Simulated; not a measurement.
# MgHO (doublet): one geometry, many settings at scale of all distances = 2.387

Aim: run MgHO (doublet) at one geometry under a spread of methods and options, and see what each costs and gives.

The runs use an electronic-structure code, Gaussian basis; the settings change from run to run.

28 further runs of the same task are left out: 8 for a known fault of the program, 20 that didn't finish.

## (1) What is computed

The geometry derives from a PBE0/def2-TZVP stationary point (not a proven minimum). All distances are scaled together.

3 atoms, charge 0, spin multiplicity 2.

Atoms are counted from 1 here; the program's logs count them from 0.

No contacts short enough for the rule that draws bonds.

Geometry (Å):

```
O     0.00000    0.00000    0.65284
Mg    0.00000    0.00000   -3.56809
H     0.00000    0.00000    2.91524
```

## (2) NEVPT2(5,8)/cc-pVDZ

in.yaml reads:

```yaml
crystal:
  periodic: [false, false, false]
  atoms:
    - {symbol: O, position_ang: [0.000000, 0.000000, 0.652844]}
    - {symbol: Mg, position_ang: [0.000000, 0.000000, -3.568088]}
    - {symbol: H, position_ang: [0.000000, 0.000000, 2.915243]}
basis:
  gaussian: {orbitals: cc-pVDZ}
magnetization: {spin_polarized: false, initial_magnetization: 1}
correlation: {method: sc_nevpt2, electrons: outside_noble_gas, active_space: {window: {electrons: 5, orbitals: 8}}}
```

On the command line:

```sh
$ dft run in.yaml --threads 1 --pin off --events-out ev --progress --plain --max-ram 2393MiB
```

The log of the run:

```text
Functional definition: HF
  name "HF"
  cite "Fock, Z. Phys. 61, 126 (1930) doi:10.1007/BF01340294"
  parent pbe
  exchange = exact_x
  correlation = 0
336 factors; integrals over basis functions are off by at most 1.7e-3 eV
mean field evaluation 1: about -7457.8563 eV, gradient 6.4e1 eV
mean field evaluation 2: about -7457.8589 eV, gradient 6.4e1 eV
mean field evaluation 4: about -7449.4111 eV, gradient 6.8e1 eV
mean field evaluation 8: about -7476.1000 eV, gradient 5.8e0 eV
mean field evaluation 16: about -7476.9867 eV, gradient 8.9e-7 eV
mean field evaluation 32: about -7456.6297 eV, gradient 4.9e1 eV
mean field evaluation 64: about -7476.8207 eV, gradient 8.6e-7 eV
mean field evaluation 96: about -7476.9858 eV, gradient 3.4e-1 eV
mean field evaluation 128: about -7476.9351 eV, gradient 2.4e-1 eV
mean field evaluation 160: about -7476.8144 eV, gradient 1.2e0 eV
mean field evaluation 192: about -7476.8173 eV, gradient 1.0e0 eV
mean field evaluation 224: about -7476.0472 eV, gradient 6.5e-1 eV
mean field evaluation 256: about -7469.9741 eV, gradient 3.6e1 eV
mean field -7476.98673662 eV, -274.7741944872 hartree, gradient 1.0e-6 eV, S^2 0.750000; 14 other end points of the search recorded, 0 dependent functions left out
reference -7476.98673662 eV, -274.7741944872 hartree; 11, 10 occupied and 26, 27 virtual orbitals, 336 factors
state -7481.26869097 eV, -274.9315534070 hartree
state -7481.26869097 eV, -274.9315534070 hartree; corrected -7484.25250131 eV, -275.0412064147 hartree
Total energy: -7484.25250131 eV, -275.0412064147 hartree
```

Wall time 8.5 s (1 thread of Arm Neoverse V1, shared host).

From the report: 442 determinants; active occupations 1.85, 1.31, 1.00, 0.69, 0.05, 0.05, 0.05, 0.00.

## (3) NEVPT4(SD)(3,5)/6-31G

in.yaml reads:

```yaml
crystal:
  periodic: [false, false, false]
  atoms:
    - {symbol: O, position_ang: [0.000000, 0.000000, 0.652844]}
    - {symbol: Mg, position_ang: [0.000000, 0.000000, -3.568088]}
    - {symbol: H, position_ang: [0.000000, 0.000000, 2.915243]}
basis:
  gaussian: {orbitals: 6-31G}
magnetization: {spin_polarized: false, initial_magnetization: 1}
correlation: {method: fic_nevpt4_sd, electrons: all, active_space: {window: {electrons: 3, orbitals: 5}}}
```

The command is unchanged.

The log of the run, cut to the lines that bear on the results:

```text
Functional definition: HF
  name "HF"
  cite "Fock, Z. Phys. 61, 126 (1930) doi:10.1007/BF01340294"
  parent pbe
[...]
242 factors; integrals over basis functions are off by at most 3.2e-4 eV
[...]
mean field -7476.35190446 eV, -274.7508648354 hartree, gradient 7.5e-6 eV, S^2 0.750000; 14 other end points of the search recorded, 0 dependent functions left out
reference -7476.35190446 eV, -274.7508648354 hartree; 11, 10 occupied and 13, 14 virtual orbitals, 242 factors
state -7479.88584735 eV, -274.8807348416 hartree
state -7479.88584735 eV, -274.8807348416 hartree; corrected -7482.35513725 eV, -274.9714795716 hartree
state -7477.20231492 eV, -274.7821168434 hartree
state -7477.20231492 eV, -274.7821168434 hartree; corrected -7479.58699974 eV, -274.8697523944 hartree
state -7479.88584735 eV, -274.8807348416 hartree; corrected -7482.35513725 eV, -274.9714795716 hartree
[...]
Total energy: -7482.35513725 eV, -274.9714795716 hartree
```

Run time: 2.9 s. Hardware: 1 thread of Arm Neoverse V1, shared host.

From the report: 26 determinants; active occupations 1.32, 1.00, 0.68, 0.00, 0.00.

## (4) BCCD(T) on ROHF/6-31G

in.yaml, as its differences from that of step 3:

```diff
@@ -9,2 +9,2 @@
 magnetization: {spin_polarized: false, initial_magnetization: 1}
-correlation: {method: fic_nevpt4_sd, electrons: all, active_space: {window: {electrons: 3, orbitals: 5}}}
+correlation: {method: bccd_t, electrons: all}
```

Launched as before.

The log of the run, cut to the lines that bear on the results:

```text
Functional definition: HF
  name "HF"
  cite "Fock, Z. Phys. 61, 126 (1930) doi:10.1007/BF01340294"
  parent pbe
[...]
242 factors; integrals over basis functions are off by at most 3.2e-4 eV
[...]
mean field -7476.35190446 eV, -274.7508648354 hartree, gradient 7.5e-6 eV, S^2 0.750000; 14 other end points of the search recorded, 0 dependent functions left out
[...]
determinant -7476.35190446 eV, -274.7508648354 hartree, with singles and doubles -7479.68955392 eV, -274.8735211910 hartree
determinant -7476.16945672 eV, -274.7441600050 hartree, with singles and doubles -7479.57440827 eV, -274.8692896662 hartree
determinant -7475.36782861 eV, -274.7147007151 hartree, with singles and doubles -7481.46944466 eV, -274.9389309692 hartree
determinant -7469.72719854 eV, -274.5074113835 hartree, with singles and doubles -7477.18253751 eV, -274.7813900372 hartree
determinant -7468.94406743 eV, -274.4786318460 hartree, with singles and doubles -7472.14597479 eV, -274.5962997713 hartree
determinant -7468.82408321 eV, -274.4742225073 hartree, with singles and doubles -7471.72069858 eV, -274.5806711586 hartree
determinant -7475.36782861 eV, -274.7147007151 hartree, with singles and doubles -7482.26098493 eV, -274.9680195375 hartree
determinant -7474.77021335 eV, -274.6927387592 hartree, with singles and doubles -7482.06128804 eV, -274.9606808123 hartree
determinant -7474.77021335 eV, -274.6927387592 hartree, with singles and doubles -7482.26482161 eV, -274.9681605329 hartree
unrestricted determinant -7479.70643346 eV, -274.8741415027 hartree, S^2 1.7194
reference -7475.36782861 eV, -274.7147007151 hartree; 11, 10 occupied and 13, 14 virtual orbitals, 242 factors
second order -4.85272020 eV of doubles, -0.02419364 eV of singles
cycle   1  -7.04046115 eV  change   -1.5e-1 eV  update   6.5e-2
[...]
cycle  23  -6.97260020 eV  change    2.6e-6 eV  update   6.3e-6
perturbative correction -0.04292223 eV, -0.0015773629 hartree
WARN: these amplitudes may be one of several solutions (largest doubles amplitude 0.18, level shift 7.15 eV)
Total energy: -7482.38335105 eV, -274.9725164094 hartree
```

It took 7.5 s on 1 thread of Arm Neoverse V1, shared host.

From the report: correlation -7.0155 eV; largest double amplitude 0.18. The report flags that the cluster equations may have other roots.

## (5) CCSDT(Q)/B/6-31G

in.yaml reads:

```yaml
crystal:
  periodic: [false, false, false]
  atoms:
    - {symbol: O, position_ang: [0.000000, 0.000000, 0.652844]}
    - {symbol: Mg, position_ang: [0.000000, 0.000000, -3.568088]}
    - {symbol: H, position_ang: [0.000000, 0.000000, 2.915243]}
basis:
  gaussian: {orbitals: 6-31G, point_charges: [{charge: 1.00, position_ang: [3.467, 0.421, 0.860]}]}
magnetization: {spin_polarized: true, initial_magnetization: 1}
hamiltonian: {xc: {name: PBE}}
correlation: {method: ccsdt_q_b, electrons: outside_noble_gas}
```

Launched as before.

The log of the run, cut to the lines that bear on the results:

```text
Functional definition: PBE
  name "PBE"
  cite "Perdew, Burke & Ernzerhof, Phys. Rev. Lett. 77, 3865 (1996) doi:10.1103/PhysRevLett.77.3865"
  parent pbe
[...]
409 factors; integrals over basis functions are off by at most 2.1e-7 eV
[...]
mean field -7494.88703396 eV, -275.4320182810 hartree, gradient 1.9e-6 eV, S^2 1.557099; 11 other end points of the search recorded, 0 dependent functions left out
6 core orbitals not correlated: weight in the atoms' cores, before any rotation towards them, 1.000 or more for the frozen orbitals, at most 0.000 for the correlated occupied ones
reference -7478.33439927 eV, -274.8237201759 hartree; 5, 4 occupied and 13, 14 virtual orbitals, 409 factors
second order -2.69988690 eV of doubles, -0.70823182 eV of singles
cycle   1  -3.31988335 eV  change   -4.0e-1 eV  update   1.0e-1
[...]
cycle 103  -4.09473265 eV  change    4.0e-8 eV  update   8.9e-8
perturbative correction -0.00201020 eV, -0.0000738736 hartree
WARN: these amplitudes may be one of several solutions (largest doubles amplitude 0.43, level shift 3.62 eV)
Total energy: -7482.43114212 eV, -274.9742726990 hartree
```

Wall time 14 s (1 thread of Arm Neoverse V1, shared host).

From the report: ⟨S²⟩ of the determinant 1.557 (pure doublet: 0.75); correlation -4.0967 eV; T1 0.110; largest double amplitude 0.43. The determinant is far from a pure spin state, so its energy mixes those of several spin states (harmless only where they are near-degenerate, as at dissociation). The orbitals are Kohn-Sham ones, so correlation energy and T1 don't compare with those on Hartree-Fock orbitals. The report flags that the cluster equations may have other roots.

## (6) CCSD/def2-SVPD

in.yaml reads:

```yaml
crystal:
  periodic: [false, false, false]
  atoms:
    - {symbol: O, position_ang: [0.000000, 0.000000, 0.652844]}
    - {symbol: Mg, position_ang: [0.000000, 0.000000, -3.568088]}
    - {symbol: H, position_ang: [0.000000, 0.000000, 2.915243]}
basis:
  gaussian: {orbitals: def2-SVPD}
magnetization: {spin_polarized: false, initial_magnetization: 1}
hamiltonian: {xc: {name: r2SCAN}}
correlation: {method: ccsd, electrons: outside_noble_gas}
output: {forces: true}
```

Launched as before.

The log of the run, cut to the lines that bear on the results:

```text
Functional definition: r2SCAN
  name "r2SCAN"
  cite "Furness, Kaplan, Ning, Perdew & Sun, J. Phys. Chem. Lett. 11, 8208 (2020) doi:10.1021/acs.jpclett.0c02405"
  cite "Furness, Kaplan, Ning, Perdew & Sun, J. Phys. Chem. Lett. 11, 9248 (2020) doi:10.1021/acs.jpclett.0c03077"
  parent r2scan
[...]
455 factors; integrals over basis functions are off by at most 5.5e-4 eV
[...]
mean field -7494.35502995 eV, -275.4124674946 hartree, gradient 7.6e-7 eV, S^2 0.750000; 13 other end points of the search recorded, 0 dependent functions left out
[...]
unrestricted determinant -7476.55832981 eV, -274.7584508274 hartree, S^2 1.7252
6 core orbitals not correlated: weight in the atoms' cores, before any rotation towards them, 1.000 or more for the frozen orbitals, at most 0.000 for the correlated occupied ones
reference -7471.64510556 eV, -274.5778931665 hartree; 5, 4 occupied and 41, 42 virtual orbitals, 455 factors
second order -7.33487283 eV of doubles, -0.61125052 eV of singles
cycle   1  -7.05664290 eV  change   -7.9e-1 eV  update   1.3e-1
[...]
cycle  45  -9.08784583 eV  change    6.9e-7 eV  update   1.4e-7
WARN: these amplitudes may be one of several solutions (largest doubles amplitude 0.30, level shift 4.99 eV)
[...]
Total energy: -7480.73295139 eV, -274.9118653408 hartree
Atom 0 at     0.000000     0.000000     0.652844 Å, force     0.000000    -0.000000     0.284160 eV/Å
Atom 1 at     0.000000     0.000000    -3.568088 Å, force    -0.000000    -0.000000     0.000212 eV/Å
Atom 2 at     0.000000     0.000000     2.915243 Å, force    -0.000000     0.000000    -0.284372 eV/Å
Dipole moment:    -0.000000     0.000000     0.064364 e Å
```

Wall time 48 s (1 thread of Arm Neoverse V1, shared host).

From the report: correlation -9.0878 eV; T1 0.214; largest double amplitude 0.30. The orbitals are Kohn-Sham ones, so correlation energy and T1 don't compare with those on Hartree-Fock orbitals. The report flags that the cluster equations may have other roots.

## (7) All runs side by side

 † marks a result that the program doubts.

| level | correlated | functions | energy (eV) | time |
| --- | --- | --- | --- | --- |
| NEVPT2(5,8)/cc-pVDZ | outside noble gas | 37 | -7484.2525 | 8.5 s |
| NEVPT4(SD)(3,5)/6-31G | all | 24 | -7482.3551 | 2.9 s |
| BCCD(T) on ROHF/6-31G † | all | 24 | -7482.3834 | 7.5 s |
| CCSDT(Q)/B/6-31G (beside a point charge, on PBE orbitals) † | outside noble gas | 24 | -7482.4311 | 14 s |
| CCSD/def2-SVPD (on r2SCAN orbitals) † | outside noble gas | 52 | -7480.7330 | 48 s |

## (8) Results

| quantity | value |
| --- | --- |
| runs | 5 |
| quickest | NEVPT4(SD)(3,5)/6-31G, 2.9 s |
| slowest | CCSD/def2-SVPD (on r2SCAN orbitals) †, 48 s |

Total energies in different bases, with other cores or another treatment of relativity can't be set against each other. CCSD/def2-SVPD (on r2SCAN orbitals) † took 16 times as long as NEVPT4(SD)(3,5)/6-31G; the jobs differ in more than the method.
